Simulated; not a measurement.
**MgHF (singlet): correlated methods under varied settings at scale of all distances = 1.119**

What do other methods and options give for MgHF (singlet) at this geometry, and how long do they take?

Method: the settings change from run to run; program: unnamed code, Gaussian basis.

31 further runs of the same task are left out: 13 for a known fault of the program, 13 that didn't finish, 5 set aside as unsound or not needed.

## 1. The system

The geometry derives from a PBE0/def2-TZVP stationary point (not a proven minimum). All distances are scaled together.

3 atoms, charge 0, spin multiplicity 1.

Atoms are counted from 1 here; the program's logs count them from 0.

Bond lengths: F1–Mg2 1.965 Å, Mg2–H3 1.889 Å. Angles: F1–Mg2–H3 180.0°.

## 2. MP2 on UHF/aug-cc-pVDZ

Input file in.yaml:

```yaml
crystal:
  periodic: [false, false, false]
  atoms:
    - {symbol: F, position_ang: [0.000000, 0.000000, 1.939339]}
    - {symbol: Mg, position_ang: [0.000000, 0.000000, -0.025401]}
    - {symbol: H, position_ang: [0.000000, 0.000000, -1.913938]}
basis:
  gaussian: {orbitals: aug-cc-pVDZ}
magnetization: {spin_polarized: true, initial_magnetization: 0}
correlation: {method: mp2, electrons: outside_noble_gas}
```

Command:

```bash
$ dft run in.yaml --threads 1 --pin off --events-out ev --progress --plain --max-ram 2393MiB
```

The program printed:

```text
Functional definition: HF
  name "HF"
  cite "Fock, Z. Phys. 61, 126 (1930) doi:10.1007/BF01340294"
  parent pbe
  exchange = exact_x
  correlation = 0
555 factors; integrals over basis functions are off by at most 5.1e-4 eV
mean field evaluation 1: about -8151.8723 eV, gradient 2.5e1 eV
mean field evaluation 2: about -8151.8862 eV, gradient 2.5e1 eV
mean field evaluation 4: about -8154.5141 eV, gradient 1.1e0 eV
mean field evaluation 8: about -8154.5384 eV, gradient 1.2e-3 eV
mean field -8154.53835311 eV, -299.6737571320 hartree, gradient 5.8e-6 eV, S^2 0.000000; 0 other end points of the search recorded, 0 dependent functions left out
6 core orbitals not correlated: weight in the atoms' cores, before any rotation towards them, 1.000 or more for the frozen orbitals, at most 0.000 for the correlated occupied ones
reference -8154.53835311 eV, -299.6737571320 hartree; 5, 5 occupied and 48, 48 virtual orbitals, 555 factors
second order -7.04261121 eV of doubles, -0.00000000 eV of singles
Total energy: -8161.58096431 eV, -299.9325683202 hartree
```

Run time: 0.42 s. Hardware: 1 thread of Arm Neoverse V2, shared host.

From the report: ⟨S²⟩ of the determinant 0.000 (pure singlet: 0.00).

## 3. HF/6-31G

Input file in.yaml:

```yaml
crystal:
  periodic: [false, false, false]
  atoms:
    - {symbol: F, position_ang: [0.000000, 0.000000, 1.939339]}
    - {symbol: Mg, position_ang: [0.000000, 0.000000, -0.025401]}
    - {symbol: H, position_ang: [0.000000, 0.000000, -1.913938]}
basis:
  gaussian: {orbitals: 6-31G}
magnetization: {spin_polarized: false}
hamiltonian: {xc: hf}
output: {forces: true, orbitals: {seedname: orbitals}}
```

Launched as before.

The program printed:

```text
Functional definition: HF
  name "HF"
  cite "Fock, Z. Phys. 61, 126 (1930) doi:10.1007/BF01340294"
  parent pbe
  exchange = exact_x
  correlation = 0
242 factors; integrals over basis functions are off by at most 2.8e-4 eV
mean field evaluation 1: about -8150.5200 eV, gradient 3.4e1 eV
mean field evaluation 2: about -8150.5371 eV, gradient 3.4e1 eV
mean field evaluation 4: about -8152.9399 eV, gradient 1.4e0 eV
mean field evaluation 8: about -8152.9571 eV, gradient 2.9e-3 eV
mean field -8152.95707855 eV, -299.6156463640 hartree, gradient 4.5e-5 eV, S^2 0.000000; 0 other end points of the search recorded, 0 dependent functions left out
the calculation of the forces begins
reference -8152.95707855 eV, -299.6156463640 hartree; 11, 11 occupied and 13, 13 virtual orbitals, 242 factors
Total energy: -8152.95707855 eV, -299.6156463640 hartree
Atom 0 at     0.000000     0.000000     1.939339 Å, force     0.000000    -0.000000    -2.877130 eV/Å
Atom 1 at     0.000000     0.000000    -0.025401 Å, force    -0.000000     0.000000     1.461269 eV/Å
Atom 2 at     0.000000     0.000000    -1.913938 Å, force     0.000000    -0.000000     1.415861 eV/Å
Dipole moment:     0.000000     0.000000    -0.469527 e Å
```

Wall time 0.15 s (1 thread of Arm Neoverse V2, shared host).

## 4. CCSD(T) on UHF/6-31G

in.yaml, as its differences from that of step 3:

```diff
@@ -8,4 +8,3 @@
   gaussian: {orbitals: 6-31G}
-magnetization: {spin_polarized: false}
-hamiltonian: {xc: hf}
-output: {forces: true, orbitals: {seedname: orbitals}}
+magnetization: {spin_polarized: true, initial_magnetization: 0}
+correlation: {method: ccsd_t, electrons: all}
```

Launched as before.

The program printed:

```text
Functional definition: HF
  name "HF"
  cite "Fock, Z. Phys. 61, 126 (1930) doi:10.1007/BF01340294"
  parent pbe
  exchange = exact_x
  correlation = 0
242 factors; integrals over basis functions are off by at most 2.8e-4 eV
mean field evaluation 1: about -8150.5200 eV, gradient 2.4e1 eV
mean field evaluation 2: about -8150.5371 eV, gradient 2.4e1 eV
mean field evaluation 4: about -8152.9399 eV, gradient 1.0e0 eV
mean field evaluation 8: about -8152.9571 eV, gradient 2.0e-3 eV
mean field evaluation 16: about -8152.9192 eV, gradient 1.9e-1 eV
mean field evaluation 32: about -8147.9308 eV, gradient 2.9e-1 eV
mean field -8152.95707855 eV, -299.6156463640 hartree, gradient 2.9e-6 eV, S^2 0.000000; 0 other end points of the search recorded, 0 dependent functions left out
reference -8152.95707855 eV, -299.6156463640 hartree; 11, 11 occupied and 13, 13 virtual orbitals, 242 factors
second order -4.22650948 eV of doubles, -0.00000000 eV of singles
cycle   1  -4.16187208 eV  change    6.5e-2 eV  update   8.7e-2
cycle   2  -4.32470394 eV  change   -1.6e-1 eV  update   3.4e-2
cycle   3  -4.40853988 eV  change   -8.4e-2 eV  update   2.1e-2
cycle   4  -4.41207251 eV  change   -3.5e-3 eV  update   4.8e-3
cycle   5  -4.40786433 eV  change    4.2e-3 eV  update   1.8e-3
cycle   6  -4.40741382 eV  change    4.5e-4 eV  update   5.7e-4
cycle   7  -4.40753041 eV  change   -1.2e-4 eV  update   1.8e-4
cycle   8  -4.40754492 eV  change   -1.5e-5 eV  update   5.8e-5
cycle   9  -4.40754387 eV  change    1.0e-6 eV  update   2.1e-5
perturbative correction -0.05258825 eV, -0.0019325824 hartree
Total energy: -8157.41721067 eV, -299.7795531962 hartree
```

Wall time 0.45 s (1 thread of Arm Neoverse V2, shared host).

From the report: ⟨S²⟩ of the determinant 0.000 (pure singlet: 0.00); correlation -4.4601 eV; T1 0.015; largest double amplitude 0.09.

## 5. CCSD(T)/aug-cc-pVDZ

Input file in.yaml:

```yaml
crystal:
  periodic: [false, false, false]
  atoms:
    - {symbol: F, position_ang: [0.000000, 0.000000, 1.939339]}
    - {symbol: Mg, position_ang: [0.000000, 0.000000, -0.025401]}
    - {symbol: H, position_ang: [0.000000, 0.000000, -1.913938]}
basis:
  gaussian: {orbitals: aug-cc-pVDZ}
magnetization: {spin_polarized: false}
hamiltonian: {xc: {name: PBE0}}
correlation: {method: ccsd_t, electrons: outside_noble_gas}
scf: {omitted_lower_state_checks: [cluster_reference]}
```

Launched as before.

The program printed:

```text
Functional definition: PBE0
  name "PBE0"
  cite "Adamo & Barone, J. Chem. Phys. 110, 6158 (1999) doi:10.1063/1.478522"
  cite "Perdew, Burke & Ernzerhof, Phys. Rev. Lett. 77, 3865 (1996) doi:10.1103/PhysRevLett.77.3865"
  parent pbe
  parameter a = 0.25
  parameter kappa = 0.804
  parameter beta = 0.06672455060314922
  exchange = (1 - a)*pbe_x(kappa = kappa, mu = beta*pi^2/3) + a*exact_x
  correlation = pbe_c(beta = beta)
these checks for a lower state are left out or cut short: cluster_reference
555 factors; integrals over basis functions are off by at most 5.1e-4 eV
mean field evaluation 1: about -8169.9114 eV, gradient 4.3e1 eV
mean field evaluation 2: about -8169.9114 eV, gradient 4.3e1 eV
mean field evaluation 4: about -8173.1790 eV, gradient 3.3e0 eV
mean field evaluation 8: about -8173.2526 eV, gradient 4.2e-1 eV
mean field evaluation 16: about -8142.8826 eV, gradient 4.5e1 eV
mean field -8173.25287096 eV, -300.3615029781 hartree, gradient 4.7e-6 eV, S^2 0.000000; 0 other end points of the search recorded, 0 dependent functions left out
6 core orbitals not correlated: weight in the atoms' cores, before any rotation towards them, 1.000 or more for the frozen orbitals, at most 0.000 for the correlated occupied ones
reference -8154.29767808 eV, -299.6649124879 hartree; 5, 5 occupied and 48, 48 virtual orbitals, 555 factors
second order -7.33066259 eV of doubles, -0.16151873 eV of singles
cycle   1  -7.09807652 eV  change    3.9e-1 eV  update   1.1e-1
cycle   2  -7.36163542 eV  change   -2.6e-1 eV  update   5.3e-2
cycle   3  -7.43872110 eV  change   -7.7e-2 eV  update   1.1e-2
cycle   4  -7.44156599 eV  change   -2.8e-3 eV  update   3.7e-3
cycle   5  -7.43937642 eV  change    2.2e-3 eV  update   1.3e-3
cycle   6  -7.44006048 eV  change   -6.8e-4 eV  update   5.6e-4
cycle   7  -7.44024771 eV  change   -1.9e-4 eV  update   2.1e-4
cycle   8  -7.44014245 eV  change    1.1e-4 eV  update   6.6e-5
cycle   9  -7.44013800 eV  change    4.4e-6 eV  update   2.2e-5
cycle  10  -7.44015268 eV  change   -1.5e-5 eV  update   8.8e-6
cycle  11  -7.44014591 eV  change    6.8e-6 eV  update   3.7e-6
perturbative correction -0.19451405 eV, -0.0071482594 hartree
Total energy: -8161.93233804 eV, -299.9454810664 hartree
Checks for a lower state left out: cluster_reference
```

Run time: 1.6 s. Hardware: 1 thread of Arm Neoverse V2, shared host.

From the report: correlation -7.6347 eV; T1 0.012; largest double amplitude 0.03. The orbitals are Kohn-Sham ones, so correlation energy and T1 don't compare with those on Hartree-Fock orbitals.

## 6. CCSD(T) on RHF/6-31G

in.yaml, as its differences from that of step 5:

```diff
@@ -7,6 +7,6 @@
 basis:
-  gaussian: {orbitals: aug-cc-pVDZ}
+  gaussian: {orbitals: 6-31G, fitting: {mean_field: def2-universal-jkfit}}
 magnetization: {spin_polarized: false}
-hamiltonian: {xc: {name: PBE0}}
 correlation: {method: ccsd_t, electrons: outside_noble_gas}
-scf: {omitted_lower_state_checks: [cluster_reference]}
+scf: {lower_state_search: off}
+output: {forces: true}
```

Same command.

The program printed:

```text
Functional definition: HF
  name "HF"
  cite "Fock, Z. Phys. 61, 126 (1930) doi:10.1007/BF01340294"
  parent pbe
  exchange = exact_x
  correlation = 0
these checks for a lower state are left out or cut short: starts, cluster_reference, orbital_swaps, neighbouring_geometries, increment
207 factors; integrals over basis functions are off by at most 1.3e-1 eV
mean field evaluation 1: about -8150.5514 eV, gradient 3.4e1 eV
mean field evaluation 2: about -8152.0729 eV, gradient 2.5e1 eV
mean field evaluation 4: about -8152.9560 eV, gradient 2.6e-1 eV
mean field -8152.95661850 eV, -299.6156294572 hartree, gradient 2.8e-6 eV, S^2 0.000000; 0 other end points of the search recorded, 0 dependent functions left out
6 core orbitals not correlated: weight in the atoms' cores, before any rotation towards them, 1.000 or more for the frozen orbitals, at most 0.000 for the correlated occupied ones
reference -8152.95661850 eV, -299.6156294572 hartree; 5, 5 occupied and 13, 13 virtual orbitals, 207 factors
second order -4.11975371 eV of doubles, -0.00000000 eV of singles
cycle   1  -4.06366863 eV  change    5.6e-2 eV  update   8.7e-2
cycle   2  -4.22928628 eV  change   -1.7e-1 eV  update   3.4e-2
cycle   3  -4.31109583 eV  change   -8.2e-2 eV  update   2.2e-2
cycle   4  -4.31296076 eV  change   -1.9e-3 eV  update   4.7e-3
cycle   5  -4.30824202 eV  change    4.7e-3 eV  update   1.8e-3
cycle   6  -4.30801018 eV  change    2.3e-4 eV  update   5.7e-4
cycle   7  -4.30818755 eV  change   -1.8e-4 eV  update   1.8e-4
cycle   8  -4.30818215 eV  change    5.4e-6 eV  update   5.7e-5
cycle   9  -4.30818008 eV  change    2.1e-6 eV  update   2.1e-5
cycle  10  -4.30819202 eV  change   -1.2e-5 eV  update   7.6e-6
perturbative correction -0.04965064 eV, -0.0018246275 hartree
the calculation of the forces begins
mean field evaluation 8: about -8152.9566 eV, gradient 2.8e-6 eV
Total energy: -8157.31446116 eV, -299.7757772211 hartree
Atom 0 at     0.000000     0.000000     1.939339 Å, force     0.000000    -0.000000    -2.449843 eV/Å
Atom 1 at     0.000000     0.000000    -0.025401 Å, force    -0.000000     0.000000     1.417945 eV/Å
Atom 2 at     0.000000     0.000000    -1.913938 Å, force     0.000000     0.000000     1.031898 eV/Å
Dipole moment:    -0.000000     0.000000    -0.433333 e Å
Checks for a lower state left out: starts, cluster_reference, orbital_swaps, neighbouring_geometries, increment
```

It took 0.18 s on 1 thread of Arm Neoverse V2, shared host.

From the report: correlation -4.3578 eV; T1 0.022; largest double amplitude 0.09.

(Part 1 of 2 ends here.)
